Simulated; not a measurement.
Chalcopyrite CuGaS₂, treated with r²SCAN+SOC (PAW).

Settings: plane-wave cutoff 560 eV, 10×10×10 k mesh, Fermi–Dirac smearing 0.01 eV, PAW data made under PBE.

Cell (measured lattice):

```
CuGaS2
1.0
   -2.67560     2.67560     5.23900
    2.67560    -2.67560     5.23900
    2.67560     2.67560    -5.23900
Ga Cu S
2 2 4
Direct
  0.50000   0.50000   0.00000
  0.25000   0.75000   0.50000
  0.00000   0.00000   0.00000
  0.75000   0.25000   0.50000
  0.87500   0.87867   0.50367
  0.12133   0.62500   0.99633
  0.37500   0.37133   0.49633
  0.62867   0.12500   0.00367
```

### Question
Give the computed band gap.

### Answer

- band gap: 1.12 eV (direct)

Measured, for comparison: band gap 2.5 eV (temperature not stated, not corrected to a static lattice, direct or pseudo-direct at Γ; as tabulated in Ghosh et al. (2024), arXiv:2401.16805). Computed (rounded) less measured: band gap -1.38 eV.

Note: cell and atoms aren't relaxed at this level (largest force component 0.25 eV/Å, pressure -0.9 GPa).
